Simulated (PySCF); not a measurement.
**B2PLYP/STO-3G run of AlH2Cl (SMILES [H][Al]([H])[Cl])**

Aim: the vertical singlet–triplet gap of AlH2Cl at B2PLYP/STO-3G, from 2 runs. The job is set up through a Python script.

The calculation is run with PySCF 2.14.0.

7 further runs of the same task are left out: 7 set aside as unsound or not needed.

**1. Starting point**

The species is AlH2Cl (4 atoms), meant as a singlet with charge 0. As SMILES, `[H][Al]([H])[Cl]`. The shape comes from GFN2-xTB, which is rough for such elements, and wasn't checked as a minimum.

Bond lengths: Al1–Cl4 2.014 Å, Al1–H2 1.538 Å, Al1–H3 1.538 Å. Angles: H2–Al1–Cl4 121.9°, H3–Al1–Cl4 121.9°, H2–Al1–H3 116.1°.

**2. A single-point energy at B2PLYP/STO-3G**

The input, input.py:

```python
from pyscf import gto, dft, mp

system = gto.M(
    atom=[
    ('Al', (0.049780, 0.082930, -0.002200)),
    ('H', (1.587020, 0.109500, 0.013310)),
    ('H', (-0.651090, 1.451440, -0.019500)),
    ('Cl', (-0.985710, -1.643880, 0.008400)),
],
    basis='sto-3g',
    max_memory=1860,
    verbose=3,
)

calc0 = dft.RKS(system)
calc0.xc = '0.53*HF + 0.47*B88, 0.73*LYP'
calc0.conv_tol = 1e-10
calc0.grids.level = 5
calc0.kernel()
if not calc0.converged:
    calc0 = calc0.newton().run(calc0.mo_coeff, calc0.mo_occ)

pt = mp.MP2(calc0, frozen=10).run()
energy = calc0.e_tot + 0.27 * pt.e_corr
print('PT2 part  %.8f' % (0.27 * pt.e_corr))
print(f'total energy: {energy:.8f} hartree')
```

Run with:

```sh
$ OMP_NUM_THREADS=1 python input.py
```

The log of the run:

```text
converged SCF energy = -695.643182426166
E(RMP2) = -695.686425497174  E_corr = -0.0432430710081272
E(SCS-RMP2) = -695.692402000918  E_corr = -0.0492195747513505
PT2 part  -0.01167563
total energy: -695.65485806 hartree
```

Run time: 3.3 s. Hardware: 1 thread of Arm Neoverse N1, shared host; peak memory 0.2 GiB.

**3. The triplet at the same level**

The input, calc.py:

```python
from pyscf import gto, dft, mp

mol = gto.M(
    atom='Al 0.049780 0.082930 -0.002200; H 1.587020 0.109500 0.013310; H -0.651090 1.451440 -0.019500; Cl -0.985710 -1.643880 0.008400',
    verbose=4,
    max_memory=1860,
    basis='sto-3g',
    spin=2,
)

ks = dft.UKS(mol)
ks.xc = '0.53*HF + 0.47*B88, 0.73*LYP'
ks.grids.level = 5
ks.conv_tol = 1e-10
ks.kernel()
if not ks.converged:
    ks = ks.newton().run(ks.mo_coeff, ks.mo_occ)

pt = mp.MP2(ks, frozen=10).run()
energy = ks.e_tot + 0.27 * pt.e_corr
print('PT2 part  %.8f' % (0.27 * pt.e_corr))
print('Final energy', energy)
```

Run with:

```sh
$ OMP_NUM_THREADS=1 python calc.py
```

The log of the run:

```text
PySCF version 2.14.0

[INPUT] num. atoms = 4
[INPUT] num. electrons = 32
[INPUT] charge = 0
[INPUT] spin (= nelec alpha-beta = 2S) = 2
[INPUT] symmetry False subgroup None
[INPUT] Mole.unit = angstrom
[INPUT] Symbol           X                Y                Z      unit          X                Y                Z       unit  Magmom
[INPUT]  1 Al     0.049780000000   0.082930000000  -0.002200000000 AA    0.094070566481   0.156714987510  -0.004157397474 Bohr   0.0
[INPUT]  2 H      1.587020000000   0.109500000000   0.013310000000 AA    2.999033154207   0.206925010640   0.025152254718 Bohr   0.0
[INPUT]  3 H     -0.651090000000   1.451440000000  -0.019500000000 AA   -1.230381782443   2.742824086239  -0.036849659429 Bohr   0.0
[INPUT]  4 Cl    -0.985710000000  -1.643880000000   0.008400000000 AA   -1.862721938245  -3.106482981650   0.015873699446 Bohr   0.0

nuclear repulsion = 73.0114493092243
number of shells = 12
number of NR pGTOs = 60
number of NR cGTOs = 20
basis = sto-3g
ecp = {}

******** <class 'pyscf.dft.uks.UKS'> ********
method = UKS
initial guess = minao
damping factor = 0
level_shift factor = 0
DIIS = <class 'pyscf.scf.diis.CDIIS'>
diis_start_cycle = 1
diis_space = 8
diis_damp = 0
SCF conv_tol = 1e-10
SCF conv_tol_grad = None
SCF max_cycles = 50
direct_scf = True
direct_scf_tol = 1e-13
number electrons alpha = 17  beta = 15
XC library pyscf.dft.libxc version 7.0.0
    S. Lehtola, C. Steigemann, M. J.T. Oliveira, and M. A.L. Marques.,  SoftwareX 7, 1–5 (2018)
XC functionals = 0.53*HF + 0.47*B88, 0.73*LYP
    A. D. Becke.,  Phys. Rev. A 38, 3098 (1988)
    C. Lee, W. Yang, and R. G. Parr.,  Phys. Rev. B 37, 785 (1988)
    B. Miehlich, A. Savin, H. Stoll, and H. Preuss.,  Chem. Phys. Lett. 157, 200 (1989)
radial grids:
    Treutler-Ahlrichs [JCP 102, 346 (1995); DOI:10.1063/1.469408] (M4) radial grids

becke partition: Becke, JCP 88, 2547 (1988); DOI:10.1063/1.454033
pruning grids: <function nwchem_prune>
grids dens level: 5
symmetrized grids: False
atomic radii adjust function: <function treutler_atomic_radii_adjust>
small_rho_cutoff = 0
Set gradient conv threshold to 1e-05
tot grids = 133176
init E= -695.095375366875
[... the frontier-level lines of each cycle are left out ...]


cycle= 1 E= -695.315534681193  delta_E= -0.22  |g|= 0.137  |ddm|= 1.83


cycle= 2 E= -695.337577649221  delta_E= -0.022  |g|= 0.0837  |ddm|= 0.682


cycle= 3 E= -695.346427683049  delta_E= -0.00885  |g|= 0.0125  |ddm|= 0.25


cycle= 4 E= -695.346655018461  delta_E= -0.000227  |g|= 0.00336  |ddm|= 0.0349


cycle= 5 E= -695.346679931094  delta_E= -2.49e-05  |g|= 0.0014  |ddm|= 0.0126


cycle= 6 E= -695.346686880057  delta_E= -6.95e-06  |g|= 0.000687  |ddm|= 0.00898


cycle= 7 E= -695.346688586933  delta_E= -1.71e-06  |g|= 0.00021  |ddm|= 0.00523


cycle= 8 E= -695.346688838648  delta_E= -2.52e-07  |g|= 2.09e-05  |ddm|= 0.00303


cycle= 9 E= -695.346688840965  delta_E= -2.32e-09  |g|= 1.16e-05  |ddm|= 0.000275


cycle= 10 E= -695.346688841934  delta_E= -9.69e-10  |g|= 4.2e-06  |ddm|= 0.00018


cycle= 11 E= -695.346688842076  delta_E= -1.42e-10  |g|= 6.34e-07  |ddm|= 9.98e-05


cycle= 12 E= -695.346688842079  delta_E= -2.5e-12  |g|= 8.91e-08  |ddm|= 1.09e-05


Extra cycle  E= -695.346688842078  delta_E= 2.27e-13  |g|= 3.43e-08  |ddm|= 3.27e-07
converged SCF energy = -695.346688842078  <S^2> = 2.0114798  2S+1 = 3.0076434

******** <class 'pyscf.mp.ump2.UMP2'> ********
nocc = (np.int64(7), np.int64(5)), nmo = (10, 10)
frozen orbitals 10
E(UMP2) = -695.39215175684  E_corr = -0.0454629147618346
E(SCS-UMP2) = -695.396437152921  E_corr = -0.0497483108423446
E_corr(same-spin) = -0.00554675408291173
E_corr(oppo-spin) = -0.0399161606789228
PT2 part  -0.01227499
Final energy -695.3589638290641
```

It took 6.9 s on 1 thread of Arm Neoverse N1, shared host; peak memory 0.21 GiB.

**4. Results**

At B2PLYP/STO-3G, 10 core orbitals frozen:

| quantity | value |
| --- | --- |
| singlet: total energy | -695.65486 Eh |
| singlet: dipole moment (SCF part) | 2.14 D |
| singlet: HOMO energy (SCF part's orbitals) | -7.29 eV |
| singlet: LUMO energy (SCF part's orbitals) | 5.09 eV |
| singlet: HOMO–LUMO gap (SCF part's orbitals) | 12.38 eV |
| triplet: total energy | -695.35896 Eh |
| triplet: dipole moment (SCF part) | 2.85 D |
| triplet: HOMO energy (SCF part's orbitals) (highest over α and β) | 0.62 eV |
| triplet: ⟨S²⟩ | 2.011 |
| vertical energy of the triplet above the singlet | 8.052 eV |

What this shows: At this shape the triplet lies 8.05 eV (777 kJ/mol) above the singlet. In a minimal basis such a difference can be off by several eV, whatever the method. Mulliken charges (singlet) run from -0.46 on Cl4 to +0.93 on Al1. Mulliken charges (triplet) run from -0.38 on Cl4 to +0.50 on Al1; they depend strongly on the basis.
